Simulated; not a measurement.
**SiP₂H (doublet): PBE, r2SCAN, PBE0, B3LYP, BHLYP over vertical spin and charge gaps and displaced geometries, cc-pVDZ**

How well do these functionals follow the top wave-function level for SiP₂H (doublet) over vertical spin and charge gaps and displaced geometries?

Computed with an electronic-structure code, Gaussian basis. Level: cc-pVDZ, all electrons in the functionals.

To be run: PBE, r2SCAN, PBE0, B3LYP, BHLYP, at charge 0, doublet; charge 0, quartet; charge 1, singlet; charge 1, triplet; displaced geometry v1; displaced geometry v2 (not every functional at every point).

17 further runs of the same task are left out: 3 that didn't finish, 14 set aside as unsound or not needed. Runs told in other sessions of the task aren't counted.

**1. The system**

The geometry is a PBE0/def2-TZVP stationary point (not a proven minimum).

4 atoms, charge 0, spin multiplicity 2.

Atoms are counted from 1 here; the program's logs count them from 0.

Bond lengths: P1–P2 1.915 Å, P2–Si3 2.173 Å, Si3–H4 1.525 Å. Angles: P1–P2–Si3 165.2°, P2–Si3–H4 85.8°.

No dispersion term is added. B3LYP takes the VWN-RPA correlation.

The geometry shown and the zero of energy belong to the point charge 0, doublet. The yardstick, UCCSD(T), and other wave-function levels (R restricted, U unrestricted, valence and pair active spaces) come from earlier runs.

**2. PBE, charge 0, doublet**

in.yaml reads:

```yaml
crystal:
  periodic: [false, false, false]
  atoms:
    - {symbol: P, position_ang: [0.000000, -0.059059, 1.943693]}
    - {symbol: P, position_ang: [0.000000, 0.156690, 0.040834]}
    - {symbol: Si, position_ang: [0.000000, -0.156639, -2.108997]}
    - {symbol: H, position_ang: [0.000000, 1.364462, -2.218417]}
basis:
  gaussian: {orbitals: cc-pVDZ}
magnetization: {spin_polarized: true, initial_magnetization: 1}
hamiltonian: {xc: {name: PBE}}
output: {orbitals: {seedname: orbitals}}
```

Started as:

```sh
> dft run in.yaml --threads 1 --pin off --events-out ev --progress --plain --max-ram 2393MiB
```

Output, cut to the lines that bear on the results:

```text
Functional definition: PBE
  name "PBE"
  cite "Perdew, Burke & Ernzerhof, Phys. Rev. Lett. 77, 3865 (1996) doi:10.1103/PhysRevLett.77.3865"
  parent pbe
[...]
614 factors; integrals over basis functions are off by at most 1.3e-3 eV
[...]
mean field -26456.73864702 eV, -972.2672122565 hartree, gradient 2.2e-5 eV, S^2 0.761064; 6 other end points of the search recorded, 0 dependent functions left out
reference -26456.73867921 eV, -972.2672134393 hartree; 23, 22 occupied and 36, 37 virtual orbitals, 614 factors
Total energy: -26456.73867921 eV, -972.2672134393 hartree
```

Run time: 6 s. Hardware: 1 thread of Arm Neoverse V1, shared host.

From the report: ⟨S²⟩ of the determinant 0.761 (pure doublet: 0.75).

**3. PBE, charge 0, quartet**

Edit in.yaml of step 2 so:

```diff
@@ -9,3 +9,3 @@
   gaussian: {orbitals: cc-pVDZ}
-magnetization: {spin_polarized: true, initial_magnetization: 1}
+magnetization: {spin_polarized: true, initial_magnetization: 3}
 hamiltonian: {xc: {name: PBE}}
```

Launched as before.

Output, cut to the lines that bear on the results:

```text
Functional definition: PBE
  name "PBE"
  cite "Perdew, Burke & Ernzerhof, Phys. Rev. Lett. 77, 3865 (1996) doi:10.1103/PhysRevLett.77.3865"
  parent pbe
[...]
614 factors; integrals over basis functions are off by at most 1.3e-3 eV
[...]
mean field -26454.46234718 eV, -972.1835597803 hartree, gradient 5.3e-5 eV, S^2 3.762571; 12 other end points of the search recorded, 0 dependent functions left out
reference -26454.46238060 eV, -972.1835610084 hartree; 24, 21 occupied and 35, 38 virtual orbitals, 614 factors
Total energy: -26454.46238060 eV, -972.1835610084 hartree
```

It took 12 s on 1 thread of Arm Neoverse V1, shared host.

From the report: ⟨S²⟩ of the determinant 3.763 (pure quartet: 3.75).

From charge 0, doublet: +219.6 kJ/mol.

**4. PBE, charge 1, singlet**

Edit in.yaml of step 3 so:

```diff
@@ -9,3 +9,4 @@
   gaussian: {orbitals: cc-pVDZ}
-magnetization: {spin_polarized: true, initial_magnetization: 3}
+total_charge: 1
+magnetization: {spin_polarized: true, initial_magnetization: 0}
 hamiltonian: {xc: {name: PBE}}
```

The command is unchanged.

Output, cut to the lines that bear on the results:

```text
Functional definition: PBE
  name "PBE"
  cite "Perdew, Burke & Ernzerhof, Phys. Rev. Lett. 77, 3865 (1996) doi:10.1103/PhysRevLett.77.3865"
  parent pbe
[...]
614 factors; integrals over basis functions are off by at most 1.3e-3 eV
[...]
mean field -26448.83136289 eV, -971.9766249242 hartree, gradient 5.8e-6 eV, S^2 0.000000; 5 other end points of the search recorded, 0 dependent functions left out
reference -26448.83139244 eV, -971.9766260104 hartree; 22, 22 occupied and 37, 37 virtual orbitals, 614 factors
Total energy: -26448.83139244 eV, -971.9766260104 hartree
```

Wall time 4.8 s (1 thread of Arm Neoverse V1, shared host).

From the report: ⟨S²⟩ of the determinant 0.000 (pure singlet: 0.00).

From charge 0, doublet: +762.9 kJ/mol.

**5. PBE, charge 1, triplet**

Edit in.yaml of step 4 so:

```diff
@@ -10,3 +10,3 @@
 total_charge: 1
-magnetization: {spin_polarized: true, initial_magnetization: 0}
+magnetization: {spin_polarized: true, initial_magnetization: 2}
 hamiltonian: {xc: {name: PBE}}
```

Same command.

Output, cut to the lines that bear on the results:

```text
Functional definition: PBE
  name "PBE"
  cite "Perdew, Burke & Ernzerhof, Phys. Rev. Lett. 77, 3865 (1996) doi:10.1103/PhysRevLett.77.3865"
  parent pbe
[...]
614 factors; integrals over basis functions are off by at most 1.3e-3 eV
[...]
mean field -26447.82440598 eV, -971.9396199406 hartree, gradient 4.3e-5 eV, S^2 2.037398; 7 other end points of the search recorded, 0 dependent functions left out
reference -26447.82443635 eV, -971.9396210567 hartree; 23, 21 occupied and 36, 38 virtual orbitals, 614 factors
Total energy: -26447.82443635 eV, -971.9396210567 hartree
```

Wall time 7.5 s (1 thread of Arm Neoverse V1, shared host).

From the report: ⟨S²⟩ of the determinant 2.037 (pure triplet: 2.00).

From charge 0, doublet: +860.1 kJ/mol.

**6. PBE, displaced geometry v1**

in.yaml reads:

```yaml
crystal:
  periodic: [false, false, false]
  atoms:
    - {symbol: P, position_ang: [-0.013640, -0.066666, 1.964339]}
    - {symbol: P, position_ang: [-0.014473, 0.132940, 0.050327]}
    - {symbol: Si, position_ang: [0.033491, -0.121079, -2.142117]}
    - {symbol: H, position_ang: [-0.069286, 1.337208, -2.221735]}
basis:
  gaussian: {orbitals: cc-pVDZ}
magnetization: {spin_polarized: true, initial_magnetization: 1}
hamiltonian: {xc: {name: PBE}}
output: {orbitals: {seedname: orbitals}}
```

Launched as before.

Output, cut to the lines that bear on the results:

```text
Functional definition: PBE
  name "PBE"
  cite "Perdew, Burke & Ernzerhof, Phys. Rev. Lett. 77, 3865 (1996) doi:10.1103/PhysRevLett.77.3865"
  parent pbe
[...]
613 factors; integrals over basis functions are off by at most 1.4e-3 eV
[...]
mean field -26456.70253421 eV, -972.2658851352 hartree, gradient 4.7e-6 eV, S^2 0.761088; 2 other end points of the search recorded, 0 dependent functions left out
reference -26456.70256640 eV, -972.2658863182 hartree; 23, 22 occupied and 36, 37 virtual orbitals, 613 factors
Total energy: -26456.70256640 eV, -972.2658863182 hartree
```

Run time: 3 s. Hardware: 1 thread of Arm Neoverse V1, shared host.

From the report: ⟨S²⟩ of the determinant 0.761 (pure doublet: 0.75).

From charge 0, doublet: +3.5 kJ/mol.

**7. PBE, displaced geometry v2**

in.yaml reads:

```yaml
crystal:
  periodic: [false, false, false]
  atoms:
    - {symbol: P, position_ang: [0.083376, -0.053611, 1.938456]}
    - {symbol: P, position_ang: [-0.081498, 0.170512, 0.047191]}
    - {symbol: Si, position_ang: [-0.004878, -0.175241, -2.110820]}
    - {symbol: H, position_ang: [0.078231, 1.290591, -2.202026]}
basis:
  gaussian: {orbitals: cc-pVDZ}
magnetization: {spin_polarized: true, initial_magnetization: 1}
hamiltonian: {xc: {name: PBE}}
output: {orbitals: {seedname: orbitals}}
```

The command is unchanged.

Output, cut to the lines that bear on the results:

```text
Functional definition: PBE
  name "PBE"
  cite "Perdew, Burke & Ernzerhof, Phys. Rev. Lett. 77, 3865 (1996) doi:10.1103/PhysRevLett.77.3865"
  parent pbe
[...]
613 factors; integrals over basis functions are off by at most 1.4e-3 eV
[...]
mean field -26456.68496457 eV, -972.2652394627 hartree, gradient 3.4e-5 eV, S^2 0.761015; 2 other end points of the search recorded, 0 dependent functions left out
reference -26456.68499647 eV, -972.2652406350 hartree; 23, 22 occupied and 36, 37 virtual orbitals, 613 factors
Total energy: -26456.68499647 eV, -972.2652406350 hartree
```

Run time: 2.8 s. Hardware: 1 thread of Arm Neoverse V1, shared host.

From the report: ⟨S²⟩ of the determinant 0.761 (pure doublet: 0.75).

From charge 0, doublet: +5.2 kJ/mol.

**8. r2SCAN, charge 0, doublet**

in.yaml reads:

```yaml
crystal:
  periodic: [false, false, false]
  atoms:
    - {symbol: P, position_ang: [0.000000, -0.059059, 1.943693]}
    - {symbol: P, position_ang: [0.000000, 0.156690, 0.040834]}
    - {symbol: Si, position_ang: [0.000000, -0.156639, -2.108997]}
    - {symbol: H, position_ang: [0.000000, 1.364462, -2.218417]}
basis:
  gaussian: {orbitals: cc-pVDZ}
magnetization: {spin_polarized: true, initial_magnetization: 1}
hamiltonian: {xc: {name: r2SCAN}}
```

Launched as before.

Output, cut to the lines that bear on the results:

```text
Functional definition: r2SCAN
  name "r2SCAN"
  cite "Furness, Kaplan, Ning, Perdew & Sun, J. Phys. Chem. Lett. 11, 8208 (2020) doi:10.1021/acs.jpclett.0c02405"
  cite "Furness, Kaplan, Ning, Perdew & Sun, J. Phys. Chem. Lett. 11, 9248 (2020) doi:10.1021/acs.jpclett.0c03077"
  parent r2scan
[...]
614 factors; integrals over basis functions are off by at most 1.3e-3 eV
[...]
mean field -26467.03318772 eV, -972.6455296492 hartree, gradient 6.2e-5 eV, S^2 0.778561; 5 other end points of the search recorded, 0 dependent functions left out
reference -26467.03319722 eV, -972.6455299985 hartree; 23, 22 occupied and 36, 37 virtual orbitals, 614 factors
Total energy: -26467.03319722 eV, -972.6455299985 hartree
```

It took 14 s on 1 thread of Arm Neoverse V1, shared host.

From the report: ⟨S²⟩ of the determinant 0.779 (pure doublet: 0.75).

**9. r2SCAN, charge 0, quartet**

Edit in.yaml of step 8 so:

```diff
@@ -9,3 +9,4 @@
   gaussian: {orbitals: cc-pVDZ}
-magnetization: {spin_polarized: true, initial_magnetization: 1}
+magnetization: {spin_polarized: true, initial_magnetization: 3}
 hamiltonian: {xc: {name: r2SCAN}}
+output: {forces: true}
```

Launched as before.

Output:

```text
Functional definition: r2SCAN
  name "r2SCAN"
  cite "Furness, Kaplan, Ning, Perdew & Sun, J. Phys. Chem. Lett. 11, 8208 (2020) doi:10.1021/acs.jpclett.0c02405"
  cite "Furness, Kaplan, Ning, Perdew & Sun, J. Phys. Chem. Lett. 11, 9248 (2020) doi:10.1021/acs.jpclett.0c03077"
  parent r2scan
  parameter k0 = 0.174
  parameter k1 = 0.065
  parameter a1 = 4.9479
  exchange = r2scan_x(k0 = k0, k1 = k1, a1 = a1)
  correlation = r2scan_c
614 factors; integrals over basis functions are off by at most 1.3e-3 eV
mean field evaluation 1: about -26463.3634 eV, gradient 1.3e1 eV
mean field evaluation 2: about -26451.5130 eV, gradient 3.7e1 eV
mean field evaluation 4: about -26464.4082 eV, gradient 6.8e0 eV
mean field evaluation 8: about -26464.8271 eV, gradient 2.5e-1 eV
mean field evaluation 16: about -26464.8278 eV, gradient 3.2e-4 eV
mean field evaluation 32: about -26463.6395 eV, gradient 3.8e-2 eV
mean field evaluation 64: about -26462.7945 eV, gradient 8.3e0 eV
mean field -26464.82776361 eV, -972.5644818082 hartree, gradient 2.5e-5 eV, S^2 3.780216; 9 other end points of the search recorded, 0 dependent functions left out
the calculation of the forces begins
reference -26464.82777334 eV, -972.5644821656 hartree; 24, 21 occupied and 35, 38 virtual orbitals, 614 factors
Total energy: -26464.82777334 eV, -972.5644821656 hartree
Atom 0 at     0.000000    -0.059059     1.943693 Å, force    -0.000000    -1.092028     4.317736 eV/Å
Atom 1 at     0.000000     0.156690     0.040834 Å, force     0.000000     1.218734    -4.180800 eV/Å
Atom 2 at     0.000000    -0.156639    -2.108997 Å, force    -0.000000    -0.150019     0.467553 eV/Å
Atom 3 at     0.000000     1.364462    -2.218417 Å, force     0.000000     0.023313    -0.604489 eV/Å
Dipole moment:    -0.000000    -0.044554    -0.246804 e Å
```

Wall time 24 s (1 thread of Arm Neoverse V1, shared host).

From the report: ⟨S²⟩ of the determinant 3.780 (pure quartet: 3.75).

From charge 0, doublet: +212.8 kJ/mol.

**10. r2SCAN, charge 1, singlet**

Edit in.yaml of step 9 so:

```diff
@@ -9,4 +9,4 @@
   gaussian: {orbitals: cc-pVDZ}
-magnetization: {spin_polarized: true, initial_magnetization: 3}
+total_charge: 1
+magnetization: {spin_polarized: true, initial_magnetization: 0}
 hamiltonian: {xc: {name: r2SCAN}}
-output: {forces: true}
```

The command is unchanged.

Output, cut to the lines that bear on the results:

```text
Functional definition: r2SCAN
  name "r2SCAN"
  cite "Furness, Kaplan, Ning, Perdew & Sun, J. Phys. Chem. Lett. 11, 8208 (2020) doi:10.1021/acs.jpclett.0c02405"
  cite "Furness, Kaplan, Ning, Perdew & Sun, J. Phys. Chem. Lett. 11, 9248 (2020) doi:10.1021/acs.jpclett.0c03077"
  parent r2scan
[...]
614 factors; integrals over basis functions are off by at most 1.3e-3 eV
[...]
mean field -26458.91307337 eV, -972.3471209509 hartree, gradient 3.9e-6 eV, S^2 0.000000; 5 other end points of the search recorded, 0 dependent functions left out
reference -26458.91308306 eV, -972.3471213069 hartree; 22, 22 occupied and 37, 37 virtual orbitals, 614 factors
Total energy: -26458.91308306 eV, -972.3471213069 hartree
```

Wall time 15 s (1 thread of Arm Neoverse V1, shared host).

From the report: ⟨S²⟩ of the determinant 0.000 (pure singlet: 0.00).

From charge 0, doublet: +783.5 kJ/mol.

**11. r2SCAN, charge 1, triplet**

Edit in.yaml of step 10 so:

```diff
@@ -10,3 +10,3 @@
 total_charge: 1
-magnetization: {spin_polarized: true, initial_magnetization: 0}
+magnetization: {spin_polarized: true, initial_magnetization: 2}
 hamiltonian: {xc: {name: r2SCAN}}
```

Launched as before.

Output, cut to the lines that bear on the results:

```text
Functional definition: r2SCAN
  name "r2SCAN"
  cite "Furness, Kaplan, Ning, Perdew & Sun, J. Phys. Chem. Lett. 11, 8208 (2020) doi:10.1021/acs.jpclett.0c02405"
  cite "Furness, Kaplan, Ning, Perdew & Sun, J. Phys. Chem. Lett. 11, 9248 (2020) doi:10.1021/acs.jpclett.0c03077"
  parent r2scan
[...]
614 factors; integrals over basis functions are off by at most 1.3e-3 eV
[...]
mean field -26458.06923166 eV, -972.3161103399 hartree, gradient 3.9e-5 eV, S^2 2.096258; 7 other end points of the search recorded, 0 dependent functions left out
reference -26458.06924185 eV, -972.3161107144 hartree; 23, 21 occupied and 36, 38 virtual orbitals, 614 factors
Total energy: -26458.06924185 eV, -972.3161107144 hartree
```

Run time: 21 s. Hardware: 1 thread of Arm Neoverse V1, shared host.

From the report: ⟨S²⟩ of the determinant 2.096 (pure triplet: 2.00).

From charge 0, doublet: +864.9 kJ/mol.

[end of part 1 of 3]
